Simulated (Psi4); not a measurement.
# SiH3Cl (chlorosilane): a chain of runs

Aim: a structure relaxation (singlet SiH3Cl, PBE0/def2-SVPD), then a single-point energy (doublet SiH3Cl+, UPBE0/def2-SVPD), then a structure relaxation (doublet SiH3Cl+, UPBE0/def2-SVPD), then the energy (doublet SiH3Cl−, UPBE0/def2-SVPD), then a geometry optimisation (doublet SiH3Cl−, UPBE0/def2-SVPD) of ClH3Si. 

The calculation is run with Psi4 1.11.

**Measured values to compare with.**

NIST CCCBDB quotes, for the gas: dipole moment 1.31 D.

The runs below are set against these values where they give the same quantity.

## Step 1: The system as given

SiH3Cl: 5 atoms, total charge 0, spin state singlet. As SMILES, `[SiH3]Cl`. The shape is that of a PBE0-D4/def2-TZVP optimisation. The run starts from this shape.

Bond lengths: Si1–Cl2 2.054 Å, Si1–H3 1.481 Å, Si1–H4 1.481 Å, Si1–H5 1.481 Å. Angles: Cl2–Si1–H3 108.5°, Cl2–Si1–H4 108.5°, Cl2–Si1–H5 108.5°, H3–Si1–H4 110.4°, H3–Si1–H5 110.4°, H4–Si1–H5 110.4°.

## Step 2: A geometry optimisation at PBE0/def2-SVPD (density fitting) (run 1)

The input, clh3si.in:

```
memory 1600 MB

molecule m {
  0 1
  Si    -0.112000     0.018600    -0.030900
  Cl     1.838300    -0.513500     0.329900
  H     -0.950900    -0.488300     1.079100
  H     -0.534700    -0.585700    -1.314900
  H     -0.190800     1.495400    -0.104700
  symmetry c1
}

set basis def2-SVPD

e_tot, wfn = optimize("pbe0", return_wfn=True)
```

Command:

```sh
psi4 -i clh3si.in -o clh3si.out -n 1
```

clh3si.out:

```text
Psi4 1.11 release

gradient() will perform analytic gradient computation.

   => Loading Basis Set <=

    Name: DEF2-SVPD
    Role: ORBITAL
    Keyword: BASIS

         ---------------------------------------------------------
                                   SCF
                              RKS Reference
                        1 Threads,   1525 MiB Core
         ---------------------------------------------------------

  ==> Geometry <==

    Molecular point group: c1
    Full point group: C1

    Geometry (in Angstrom), charge = 0, multiplicity = 1:

       Center              X                  Y                   Z               Mass
    ------------   -----------------  -----------------  -----------------  -----------------
         SI          -1.013333641684     0.276469180532    -0.187466466514    27.976926534650
         CL           0.936966358316    -0.255630819468     0.173333533486    34.968852682000
         H           -1.852233641684    -0.230430819468     0.922533533486     1.007825032230
         H           -1.436033641684    -0.327830819468    -1.471466466514     1.007825032230
         H           -1.092133641684     1.753269180532    -0.261266466514     1.007825032230

  Running in c1 symmetry.

  Rotational constants: A =      2.82833  B =      0.22178  C =      0.22178 [cm^-1]
  Rotational constants: A =  84791.31665  B =   6648.76102  C =   6648.74167 [MHz]
  Nuclear repulsion =   86.337218216617615

  Charge       = 0
  Multiplicity = 1
  Electrons    = 34
  Nalpha       = 17
  Nbeta        = 17

  ==> Algorithm <==

  SCF Algorithm Type is DF.
  DIIS enabled.
  MOM disabled.
  Fractional occupation disabled.
  Guess Type is SAD.
  Energy threshold   = 1.00e-08
  Density threshold  = 1.00e-08
  Integral threshold = 1.00e-12

  ==> Primary Basis <==

  Basis Set: DEF2-SVPD
    Blend: DEF2-SVPD
    Number of shells: 33
    Number of basis functions: 75
    Number of Cartesian functions: 79
    Spherical Harmonics?: true
    Max angular momentum: 2

  ==> DFT Potential <==

   => LibXC <=

    Version 7.1.2

   => Composite Functional: PBE0 <=

    PBE0 Hyb-GGA Exchange-Correlation Functional

    Deriv               =              1
    GGA                 =           TRUE
    Meta                =          FALSE

    Exchange Hybrid     =           TRUE
    MP2 Hybrid          =          FALSE

   => Exchange Functionals <=

    0.7500   Perdew, Burke & Ernzerhof

   => Exact (HF) Exchange <=

    0.2500               HF

   => Correlation Functionals <=

    1.0000   Perdew, Burke & Ernzerhof

   => LibXC Density Thresholds  <==

    XC_HYB_GGA_XC_PBEH:  1.00E-15

   => Molecular Quadrature <=

    Radial Scheme          =       TREUTLER
    Pruning Scheme         =           NONE
    Nuclear Scheme         =       TREUTLER

    Blocking Scheme        =         OCTREE
    BS radius alpha        =              1
    Pruning alpha          =              1
    Radial Points          =             75
    Spherical Points       =            302
    Total Points           =         109292
    Total Blocks           =            889
    Max Points             =            256
    Max Functions          =             75
    Weights Tolerance      =       1.00E-15

   => Loading Basis Set <=

    Name: (DEF2-SVPD AUX)
    Role: JKFIT
    Keyword: DF_BASIS_SCF

  ==> Integral Setup <==

  DFHelper Memory: AOs need 0.015 GiB; user supplied 0.902 GiB.
  SCF_SUBTYPE=INCORE selected. In-core MEM_DF algorithm will be used.
  Using in-core AOs.

  ==> MemDFJK: Density-Fitted J/K Matrices <==

    J tasked:                   Yes
    K tasked:                   Yes
    wK tasked:                   No
    Memory [MiB]:               923
    Algorithm:                 Core
    Schwarz Cutoff:           1E-12
    Mask sparsity (%):       0.1778
    Fitting Condition:        1E-10

   => Auxiliary Basis Set <=

  Basis Set: (DEF2-SVPD AUX)
    Blend: DEF2-UNIVERSAL-JKFIT
    Number of shells: 94
    Number of basis functions: 310
    Number of Cartesian functions: 370
    Spherical Harmonics?: true
    Max angular momentum: 4

  Cached 100.0% of DFT collocation blocks in 0.216 [GiB].

  Minimum eigenvalue in the overlap matrix is 5.2358564561E-04.
  Reciprocal condition number of the overlap matrix is 7.9504394726E-05.
    Using symmetric orthogonalization.

  ==> Pre-Iterations <==

  SCF Guess: Superposition of Atomic Densities via on-the-fly atomic UHF (no occupation information).

   -------------------------
    Irrep   Nso     Nmo
   -------------------------
     A         75      75
   -------------------------
    Total      75      75
   -------------------------

  ==> Iterations <==

                           Total Energy        Delta E     RMS |[F,P]|

   @DF-RKS iter SAD:  -750.78765633129183   -7.50788e+02   0.00000e+00
   @DF-RKS iter   1:  -751.00092105170074   -2.13265e-01   2.62462e-03 ADIIS/DIIS
   @DF-RKS iter   2:  -751.01439143940854   -1.34704e-02   1.74450e-03 ADIIS/DIIS
   @DF-RKS iter   3:  -751.02360548150716   -9.21404e-03   2.08396e-04 ADIIS/DIIS
   @DF-RKS iter   4:  -751.02376290822883   -1.57427e-04   4.41531e-05 DIIS
   @DF-RKS iter   5:  -751.02376964668417   -6.73846e-06   1.63405e-05 DIIS
   @DF-RKS iter   6:  -751.02377055503166   -9.08347e-07   1.87687e-06 DIIS
   @DF-RKS iter   7:  -751.02377056890100   -1.38693e-08   2.77317e-07 DIIS
   @DF-RKS iter   8:  -751.02377056924047   -3.39469e-10   3.07953e-08 DIIS
   @DF-RKS iter   9:  -751.02377056924684   -6.36646e-12   2.26176e-09 DIIS
  Energy and wave function converged.

  ==> Post-Iterations <==

   Electrons on quadrature grid:
      Ntotal   =   33.9999975776 ; deviation = -2.422e-06

[... 21 lines left out ...]
    Final Occupation by Irrep:
[... 10 lines left out ...]
    One-Electron Energy =               -1209.6672577601245848
[... 2 lines left out ...]
    Empirical Dispersion Energy =           0.0000000000000000
[... 16 lines left out ...]
 Dipole X            :          4.4683541           -4.9863142           -0.5179601
[... 75 lines left out ...]
    Weights Tolerance      =       1.00E-15
[... 54 lines left out ...]
	   Step    Total Energy     Delta E     Max Force     RMS Force      Max Disp      RMS Disp   ~
[... 122 lines left out ...]
                           Total Energy        Delta E     RMS |[F,P]|
[... 3 lines left out ...]
   @DF-RKS iter   2:  -751.02405314517125   -6.80367e-06   6.00460e-05 DIIS
[... 2 lines left out ...]
   @DF-RKS iter   5:  -751.02406601602934   -1.59844e-08   1.72629e-07 DIIS
[... 2 lines left out ...]
  Energy and wave function converged.
[... 16 lines left out ...]
    Nuclear Repulsion Energy =             85.6290143794753504
[... 2 lines left out ...]
    DFT Exchange-Correlation Energy =     -37.7447252762551386
[... 2 lines left out ...]
    Total Energy =                       -751.0240660161256301
[... 16 lines left out ...]
 Dipole Z            :          0.8273789           -0.9289380           -0.1015591
[... 92 lines left out ...]
	Measures of convergence in internal coordinates in au.
[... 76 lines left out ...]
    Weights Tolerance      =       1.00E-15
[... 22 lines left out ...]
   @DF-RKS iter   1:  -751.02410383094764   -1.56484e-03   2.66659e-05 DIIS
[... 2 lines left out ...]
   @DF-RKS iter   4:  -751.02410719857812   -1.77472e-08   7.97376e-07 DIIS
[... 2 lines left out ...]
  Energy and wave function converged.
[... 16 lines left out ...]
    Nuclear Repulsion Energy =             85.3542303503560760
[... 2 lines left out ...]
    DFT Exchange-Correlation Energy =     -37.7430987469902348
[... 2 lines left out ...]
    Total Energy =                       -751.0241072009703203
[... 16 lines left out ...]
 Dipole Z            :          0.8244826           -0.9300419           -0.1055593
[... 92 lines left out ...]
	Measures of convergence in internal coordinates in au.
[... 76 lines left out ...]
    Weights Tolerance      =       1.00E-15
[... 22 lines left out ...]
   @DF-RKS iter   1:  -751.02411207778209    2.57391e-04   8.50894e-06 DIIS
[... 2 lines left out ...]
   @DF-RKS iter   4:  -751.02411243540689   -1.81649e-09   1.09017e-07 DIIS
[... 2 lines left out ...]
  Energy and wave function converged.
[... 16 lines left out ...]
    Nuclear Repulsion Energy =             85.3198199992224744
[... 2 lines left out ...]
    DFT Exchange-Correlation Energy =     -37.7430895706724812
[... 2 lines left out ...]
    Total Energy =                       -751.0241124354515705
[... 16 lines left out ...]
 Dipole Z            :          0.8221269           -0.9290007           -0.1068738
[... 92 lines left out ...]
	Measures of convergence in internal coordinates in au.
[... 76 lines left out ...]
    Weights Tolerance      =       1.00E-15
[... 22 lines left out ...]
   @DF-RKS iter   1:  -751.02411432114661    3.23092e-04   5.63804e-06 DIIS
[... 2 lines left out ...]
   @DF-RKS iter   4:  -751.02411446835447   -5.84578e-10   3.78811e-08 DIIS
[... 2 lines left out ...]
  Energy and wave function converged.
[... 27 lines left out ...]
    Final Occupation by Irrep:
              A
    DOCC [    17 ]
    NA   [    17 ]
    NB   [    17 ]

  @DF-RKS Final Energy:  -751.02411446835924

   => Energetics <=

    Nuclear Repulsion Energy =             85.3202323554018989
    One-Electron Energy =               -1207.6557260764016064
    Two-Electron Energy =                 409.0545355066140587
    DFT Exchange-Correlation Energy =     -37.7431562539736376
    Empirical Dispersion Energy =           0.0000000000000000
    VV10 Nonlocal Energy =                  0.0000000000000000
    Total Energy =                       -751.0241144683593575

Computation Completed

Properties will be evaluated at   0.000000,   0.000000,   0.000000 [a0]

Properties computed using the SCF density matrix

 Multipole Moments:

 ------------------------------------------------------------------------------------
     Multipole            Electronic (a.u.)      Nuclear  (a.u.)        Total (a.u.)
 ------------------------------------------------------------------------------------

 L = 1.  Multiply by 2.5417464519 to convert [e a0] to [Debye]
 Dipole X            :          4.4333628           -5.0155741           -0.5822113
 Dipole Y            :         -1.2095011            1.3683295            0.1588283
 Dipole Z            :          0.8200207           -0.9277063           -0.1076856
 Magnitude           :                                                    0.6130193

 ------------------------------------------------------------------------------------

	total time  =          2 seconds =       0.03 minutes

         ------------------------------------------------------------
                                   SCF GRAD
         ------------------------------------------------------------

  ==> Geometry <==

    Molecular point group: c1
    Full point group: C1

    Geometry (in Angstrom), charge = 0, multiplicity = 1:

       Center              X                  Y                   Z               Mass
    ------------   -----------------  -----------------  -----------------  -----------------
         SI          -1.028817831897     0.280676449784    -0.190295011749    27.976926534650
         CL           0.949880249282    -0.259141369997     0.175694402640    34.968852682000
         H           -1.861031540389    -0.233067988558     0.929630216793     1.007825032230
         H           -1.441931372201    -0.331195172952    -1.480914440817     1.007825032230
         H           -1.095679173487     1.764284928130    -0.262311482698     1.007825032230

  Nuclear repulsion =   85.320232355401899

   => Molecular Quadrature <=

    Radial Scheme          =       TREUTLER
    Pruning Scheme         =           NONE
    Nuclear Scheme         =       TREUTLER

    Blocking Scheme        =         OCTREE
    BS radius alpha        =              1
    Pruning alpha          =              1
    Radial Points          =             75
    Spherical Points       =            302
    Total Points           =         109253
    Total Blocks           =            881
    Max Points             =            256
    Max Functions          =             75
    Weights Tolerance      =       1.00E-15

  -Total Gradient:
     Atom            X                  Y                   Z
    ------   -----------------  -----------------  -----------------
       1        0.000017237223    -0.000006491054     0.000004036577
       2        0.000034720113    -0.000010672643     0.000006354440
       3       -0.000015588776     0.000023437306    -0.000034321637
       4       -0.000026946556     0.000026685037     0.000024498701
       5       -0.000036129372    -0.000025928238    -0.000006112975

	total time  =          1 seconds =       0.02 minutes

    			-----------------------------------------

    			 OPTKING 3.0: for geometry optimizations

    			        with contributions from

    			-----------------------------------------

	                            ===> Fragment 1 <==

	 Z (Atomic Numbers)          Masses                          Geom
	      14.000000            27.976927         -1.94418394  0.53040162 -0.35960546
	      17.000000            34.968853          1.79501352 -0.48970622  0.33201430
	       1.000000             1.007825         -3.51683992 -0.44043467  1.75674651
	       1.000000             1.007825         -2.72485539 -0.62586817 -2.79852271
	       1.000000             1.007825         -2.07053356  3.33401532 -0.49569686

	 - Coordinate -           - BOHR/RAD -       - ANG/DEG -
	 R(1,2)           =         3.937074           2.083410
	 R(1,3)           =         2.809754           1.486858
	 R(1,4)           =         2.809755           1.486858
[... 18 lines of this table left out ...]
	 O(5,1,3,4)       =        -0.892378         -51.129492

	        --- Internal Coordinate Step in ANG or DEG, aJ/ANG or AJ/DEG ---
	-------------------------------------------------------------------------------
	           Coordinate      Previous         Force          Change          New
	           ----------      --------        ------          ------        ------
	               R(1,2)       2.08341       -0.00035       -0.00005       2.08336
	               R(1,3)       1.48686        0.00022        0.00006       1.48692
	               R(1,4)       1.48686        0.00022        0.00006       1.48692
[... 18 lines of this table left out ...]
	           O(5,1,3,4)     -51.12949        0.00000        0.05016     -51.07933
	-------------------------------------------------------------------------------

	                                 ==> Convergence Check <==

	Measures of convergence in internal coordinates in au.

	Criteria marked as inactive (o), active & met (*), and active & unmet ( ).

	----------------------------------------------------------------------------------------------
	   Step    Total Energy     Delta E     Max Force     RMS Force      Max Disp      RMS Disp
	----------------------------------------------------------------------------------------------
	  Convergence Criteria     1.00e-06 *    3.00e-04 *             o    1.20e-03 *             o
	----------------------------------------------------------------------------------------------
	     5    -751.02411447   -2.03e-06      4.25e-05 *    1.66e-05 o    8.75e-04 *    4.25e-04 o  ~
	----------------------------------------------------------------------------------------------

Next Geometry in Ang
	Fragment 1 (Ang)

	   Si  -1.0290722919   0.2807464808  -0.1903426099
	   Cl   0.9495831533  -0.2590519104   0.1756346874
	    H  -1.8609158271  -0.2332147605   0.9298420800
	    H  -1.4417457316  -0.3313642256  -1.4810609518
	    H  -1.0954289714   1.7644412622  -0.2622695215

    Final optimized geometry and variables:
    Molecular point group: c1
    Full point group: C1

    Geometry (in Angstrom), charge = 0, multiplicity = 1:

    SI          -1.028817831897     0.280676449784    -0.190295011749
    CL           0.949880249282    -0.259141369997     0.175694402640
    H           -1.861031540389    -0.233067988558     0.929630216793
    H           -1.441931372201    -0.331195172952    -1.480914440817
    H           -1.095679173487     1.764284928130    -0.262311482698

    Psi4 run time: 0:00:16.16

[set-up sections that repeat, and orbital energies of the middle runs, are left out above]
```

On the terminal:

```text
Optimizer: Optimization complete!
```

Wall time 17 s (1 thread of Intel Xeon Platinum 8375C at 2.90GHz (Ice Lake), shared host); peak memory 0.48 GiB.

Steps, from the record of the run:

| step | energy from the first frame kept (eV) | largest force (eV/Å) |
| --- | --- | --- |
| 0 | 0.0000 | 0.5392 |
| 1 | -0.0080 | 0.2533 |
| 2 | -0.0092 | 0.0729 |
| 3 | -0.0093 | 0.0236 |
| 4 | -0.0094 | 0.0023 |

After the run. Bond lengths: Si1–Cl2 2.083 Å, Si1–H3 1.487 Å, Si1–H4 1.487 Å, Si1–H5 1.487 Å. Angles: Cl2–Si1–H3 108.0°, Cl2–Si1–H4 108.0°, Cl2–Si1–H5 108.0°, H3–Si1–H4 110.9°, H3–Si1–H5 110.9°, H4–Si1–H5 110.9°.

## Step 3: The doublet cation: a single-point energy at UPBE0/def2-SVPD (density fitting) (run 2)

The input, calc.in:

```
memory 1600 MB

molecule system {
  1 2
  Si
  Cl 1 2.08341
  H 1 1.486858 2 108.04352
  H 1 1.486858 3 110.86106 2 118.21304
  H 1 1.48686 4 110.85984 3 -123.57339
  units angstrom
  symmetry c1
}

set {
  basis     def2-SVPD
  reference uks
}

energy_value, wavefunction = energy('pbe0', return_wfn=True)
print_variables()
```

Command:

```sh
psi4 -n 1 calc.in calc.out
```

calc.out (excerpt; [...] marks lines left out):

```text
[...]
  Running in c1 symmetry.
[...]
  Nuclear repulsion =   85.320232482090603
[...]
  Multiplicity = 2
[...]
  Nalpha       = 17
  Nbeta        = 16
[...]
    Number of basis functions: 75
[...]
   @DF-UKS iter   1:  -750.58281034726031    1.74343e-01   1.91976e-03 ADIIS/DIIS
[...]
   @DF-UKS iter  19:  -750.60187400433688    4.86604e-07   9.27364e-07 DIIS
[...]
   @S^2 Observed:                7.573652426E-01
[...]
  @DF-UKS Final Energy:  -750.60187400433688
   => Energetics <=
    Nuclear Repulsion Energy =             85.3202324820906028
    One-Electron Energy =               -1198.1538652835033645
    Two-Electron Energy =                 399.7179255844537806
    DFT Exchange-Correlation Energy =     -37.4861667873779680
    Empirical Dispersion Energy =           0.0000000000000000
    VV10 Nonlocal Energy =                  0.0000000000000000
    Total Energy =                       -750.6018740043369917
[...]
```

Run time: 9 s. Hardware: 1 thread of Intel Xeon Platinum 8375C at 2.90GHz (Ice Lake), shared host; peak memory 0.44 GiB.

(Part 1 of 3 ends here.)
